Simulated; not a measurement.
In LDA (plane waves, PAW), SrTiO₃ in the cubic perovskite structure (Pm-3m) relaxes to a = 3.855 Å. Sr has 12 nearest neighbours from 2.73 Å (cuboctahedral); Ti has 6 nearest neighbours from 1.93 Å (octahedral). Against the elements it lies at -3365 meV/atom, with no fitted shifts.

It is gapped at this level: 1.86 eV (indirect). The valence maximum lies at R and the conduction minimum at Γ.

The bulk modulus is 202 GPa. The relaxed-ion elastic constants in GPa are C11 = 384, C12 = 111, C44 = 119. The elastic constants imply a Debye temperature near 712 K. Perturbation theory gives ε∞ = 6.30. Born charges are Sr +2.56, Ti +7.32, O -3.29 e. The phonon dispersion is unstable, down to 97i cm⁻¹. Without the LO–TO term the highest mode at Γ lies at 557 cm⁻¹.

Measured, for comparison: gap (eV) 3.59 [indirect; static lattice; as given in Anna Miglio, Véronique Brousseau-Couture, Emile Godbout et al., npj Computational Materials (2020), arXiv:2011.12765] against 1.86 (no spin–orbit coupling); a (Å) 3.890 [0 K or low temperature; 0 K; as given in D. I. Bilc, R. Orlando, R. Shaltaf et al., Physical Review B (2008), arXiv:0805.0753] against 3.855; ε∞ 5.20 [temperature not stated; as given in Aleksandr Pishtshev, Physica B Condensed Matter (2010), arXiv:1006.0353] against 6.30. The calculation is for a static lattice.

Symmetry was held in the LDA relaxation. No spin polarisation was allowed. The references are the lowest solids computed at this level, not always the standard phases (solids in place of the gases). Scalar-relativistic: spin–orbit coupling is off unless named, which matters more the heavier the elements.

Potentials: the earlier of the program's two PAW sets. The files were generated under PBE; for other functionals the program regenerates the frozen cores, and for LDA and PBEsol the local potential too.
